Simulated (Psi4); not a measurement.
# SVWN5/def2-TZVP run of CH4O (methanol)

Aim: the vertical ionisation energy of CH4O (methanol) at SVWN5/def2-TZVP, from 2 runs. 

The results are computed with Psi4 1.11.

1 further run of the same task is left out (set aside as unsound or not needed).

**Experimental background.**

NIST CCCBDB quotes, for the gas: vertical ionisation energy 10.96 eV; dipole moment 1.7 D.

How close the calculation comes is told below.

### Step 1. The system as given

The species is CH4O (6 atoms), meant as a singlet with charge 0. SMILES: `CO`. Geometry: relaxed at PBE0-D4/def2-TZVP.

Bond lengths: C1–O2 1.409 Å, C1–H3 1.090 Å, C1–H4 1.097 Å, C1–H5 1.097 Å, O2–H6 0.959 Å. Angles: C1–O2–H6 108.5°, O2–C1–H3 107.0°, O2–C1–H4 112.4°, O2–C1–H5 112.4°, H3–C1–H4 108.1°, H3–C1–H5 108.1°, H4–C1–H5 108.6°.

### Step 2. Energy and forces at SVWN5/def2-TZVP

Contents of ch4o.xyz:

```xyz
6
CH4O
C     -0.088400    -0.207400    -0.275700
O     -0.165000     0.316500     1.030100
H     -0.864700    -0.968400    -0.360900
H      0.878800    -0.683600    -0.479200
H     -0.272700     0.554400    -1.043400
H      0.512100     0.988500     1.129100
```

Contents of job.py:

```python
import psi4

psi4.set_memory('1600 MB')
psi4.set_num_threads(1)
psi4.set_output_file('psi4.out', False)

with open('ch4o.xyz') as f:
    atoms = ''.join(f.readlines()[2:])
mol = psi4.geometry('0 1\n' + atoms + 'symmetry c1')

psi4.set_options({
    'basis': 'def2-TZVP',
    'reference': 'rks',
    'puream': True,
    'e_convergence': 1e-09,
    'd_convergence': 1e-08,
    'scf_type': 'pk',
    'dft_radial_points': 99,
    'dft_spherical_points': 590,
})

result, w = psi4.gradient("scf", dft_functional={"name": "SVWN5", "x_functionals": {"LDA_X": {}}, "c_functionals": {"LDA_C_VWN": {}}}, molecule=mol, return_wfn=True)
psi4.oeprop(w, "DIPOLE", "MULLIKEN_CHARGES", "LOWDIN_CHARGES", title="SCF")
print('gradient / Eh bohr^-1')
print(result.np.round(6))
print(f'energy = {w.energy():.10f} Eh')
```

Run with:

```console
$ python job.py
```

psi4.out:

```text
[...]
  Running in c1 symmetry.
[...]
  Nuclear repulsion =   40.458002606553038
[...]
  Multiplicity = 1
[...]
  Nalpha       = 9
  Nbeta        = 9
[...]
    Number of basis functions: 86
[...]
   @RKS iter   1:  -114.50492029312720   -8.07156e-02   1.01112e-02 DIIS/ADIIS
[...]
   @RKS iter  10:  -114.83675723963742   -1.70672e-11   8.87239e-09 DIIS
[...]
    Orbital Energies [Eh]
    ---------------------
    Doubly Occupied:
       1A    -18.603736     2A     -9.815897     3A     -0.932024
       4A     -0.615839     5A     -0.463997     6A     -0.392893
       7A     -0.383723     8A     -0.291082     9A     -0.230298
[...]
  @RKS Final Energy:  -114.83675723963742
   => Energetics <=
    Nuclear Repulsion Energy =             40.4580026065530376
    One-Electron Energy =                -237.2050213089066233
    Two-Electron Energy =                  96.4306484093596055
    DFT Exchange-Correlation Energy =     -14.5203869466434394
    Empirical Dispersion Energy =           0.0000000000000000
    VV10 Nonlocal Energy =                  0.0000000000000000
    Total Energy =                       -114.8367572396374214
[...]
  -Total Gradient:
     Atom            X                  Y                   Z
    ------   -----------------  -----------------  -----------------
       1       -0.000214606768    -0.004451877471    -0.009341431161
       2        0.008494514946     0.009704827423     0.003997683867
       3        0.004392813135     0.004349499027     0.000598947992
       4       -0.005388914485     0.003085922504     0.001545714609
       5        0.001245213005    -0.004048168122     0.004800664386
       6       -0.008528715972    -0.008640092157    -0.001601973994
[...]
 Multipole Moments:
 ------------------------------------------------------------------------------------
     Multipole            Electronic (a.u.)      Nuclear  (a.u.)        Total (a.u.)
 ------------------------------------------------------------------------------------
 L = 1.  Multiply by 2.5417464519 to convert [e a0] to [Debye]
 Dipole X            :         -0.1917145            0.6406786            0.4489642
 Dipole Y            :          0.6091129           -0.3895885            0.2195244
 Dipole Z            :          1.7268308           -2.1569239           -0.4300931
 Magnitude           :                                                    0.6593481
[...]
  Mulliken Charges: (a.u.)
   Center  Symbol    Alpha    Beta     Spin     Total
       1     C     3.15629  3.15629  0.00000 -0.31258
       2     O     4.21387  4.21387  0.00000 -0.42774
       3     H     0.42216  0.42216  0.00000  0.15569
       4     H     0.43179  0.43179  0.00000  0.13641
       5     H     0.43181  0.43181  0.00000  0.13639
       6     H     0.34408  0.34408  0.00000  0.31183
   Total alpha =  9.00000, Total beta =  9.00000, Total charge = -0.00000
  Lowdin Charges: (a.u.)
   Center  Symbol    Alpha    Beta     Spin     Total
[...]
```

The script printed:

```text
gradient / Eh bohr^-1
[[-0.000215 -0.004452 -0.009341]
 [ 0.008495  0.009705  0.003998]
 [ 0.004393  0.004349  0.000599]
 [-0.005389  0.003086  0.001546]
 [ 0.001245 -0.004048  0.004801]
 [-0.008529 -0.00864  -0.001602]]
energy = -114.8367572396 Eh
```

It took 22 s on 1 thread of Intel Xeon Platinum 8259CL at 2.50GHz (Skylake/Cascade Lake), shared host; peak memory 0.53 GiB.

### Step 3. The doublet cation: the energy at USVWN5/def2-TZVP

Contents of job.in:

```
memory 1.6 GB

molecule {
  1 2
  C     -0.16705179    -0.39192920    -0.52099749
  O     -0.31180481     0.59809832     1.94660688
  H     -1.63404618    -1.83001078    -0.68200216
  H      1.66069132    -1.29181678    -0.90555676
  H     -0.51532831     1.04766416    -1.97174024
  H      0.96772875     1.86799427     2.13368977
  units au
  symmetry c1
}

set globals {
  basis def2-TZVP
  reference uks
  puream true
  e_convergence 1e-09
  d_convergence 1e-08
  scf_type pk
  dft_radial_points 99
  dft_spherical_points 590
  maxiter 100
}

energy('scf', dft_functional={"name": "SVWN5", "x_functionals": {"LDA_X": {}}, "c_functionals": {"LDA_C_VWN": {}}})
print_variables()
```

Run with:

```console
$ psi4 job.in job.out -n 1
```

job.out:

```text
[...]
  Running in c1 symmetry.
[...]
  Nuclear repulsion =   40.458002640286594
[...]
  Multiplicity = 2
[...]
  Nalpha       = 9
  Nbeta        = 8
[...]
    Number of basis functions: 86
[...]
   @UKS iter   1:  -114.27838853436052    1.45816e-01   6.85662e-03 ADIIS/DIIS
[...]
   @UKS iter  12:  -114.43876416140668   -1.00897e-12   5.52217e-09 DIIS
[...]
   @S^2 Observed:                7.517294751E-01
[...]
    Orbital Energies [Eh]
    ---------------------
    Alpha Occupied:
       1A    -19.033779     2A    -10.134829     3A     -1.320107
       4A     -0.948323     5A     -0.811201     6A     -0.745815
       7A     -0.717884     8A     -0.619117     9A     -0.617005
    Alpha Virtual:
      10A     -0.254870    11A     -0.186746    12A     -0.158947
      13A     -0.145996    14A     -0.134795    15A     -0.044545
      16A     -0.042700    17A     -0.007450    18A      0.082561
      19A      0.119081    20A      0.143912    21A      0.146783
      22A      0.168338    23A      0.185812    24A      0.212578
      25A      0.268513    26A      0.338980    27A      0.402616
[...]
  @UKS Final Energy:  -114.43876416140668
   => Energetics <=
    Nuclear Repulsion Energy =             40.4580026402865940
    One-Electron Energy =                -230.9930624058319495
    Two-Electron Energy =                  90.2516379737802765
    DFT Exchange-Correlation Energy =     -14.1553423696416001
    Empirical Dispersion Energy =           0.0000000000000000
    VV10 Nonlocal Energy =                  0.0000000000000000
    Total Energy =                       -114.4387641614066808
[...]
 Multipole Moments:
 ------------------------------------------------------------------------------------
     Multipole            Electronic (a.u.)      Nuclear  (a.u.)        Total (a.u.)
 ------------------------------------------------------------------------------------
 L = 1.  Multiply by 2.5417464519 to convert [e a0] to [Debye]
 Dipole X            :         -0.0273961            0.6406786            0.6132826
 Dipole Y            :          0.6449635           -0.3895885            0.2553750
 Dipole Z            :          1.4690040           -2.1569239           -0.6879199
 Magnitude           :                                                    0.9563293
[...]
```

Run time: 20 s. Hardware: 1 thread of Intel Xeon Platinum 8259CL at 2.50GHz (Skylake/Cascade Lake), shared host; peak memory 0.53 GiB.

### Step 4. What came out

Level: SVWN5/def2-TZVP.

```
                                          quantity          value
                        singlet CH4O: total energy  -114.83676 Eh
                       singlet CH4O: dipole moment         1.68 D
                         singlet CH4O: HOMO energy       -6.27 eV
                         singlet CH4O: LUMO energy        0.11 eV
                       singlet CH4O: HOMO–LUMO gap        6.38 eV
            singlet CH4O: largest force on an atom     0.694 eV/Å
                      doublet cation: total energy  -114.43876 Eh
doublet cation: HOMO energy (highest over α and β)      -16.52 eV
 doublet cation: LUMO energy (lowest over α and β)      -15.37 eV
                              doublet cation: ⟨S²⟩          0.752
vertical ionisation energy (to the doublet cation)      10.830 eV
```

In words: Removing an electron at fixed nuclei costs 10.83 eV (1045 kJ/mol). The largest force (singlet CH4O) is 0.69 eV/Å: the shape isn't a stationary point for this species at this level. −ε(HOMO) before ionisation, 6.27 eV, is 4.56 eV below this ionisation energy. The measured vertical value is 10.96 eV (NIST CCCBDB): this level is 0.13 eV (1.2 %) too low. At SVWN5/def2-TZVP: The measured dipole moment is 1.70 D (NIST CCCBDB); the computed value is 0.02 D (1.4 %) too low.
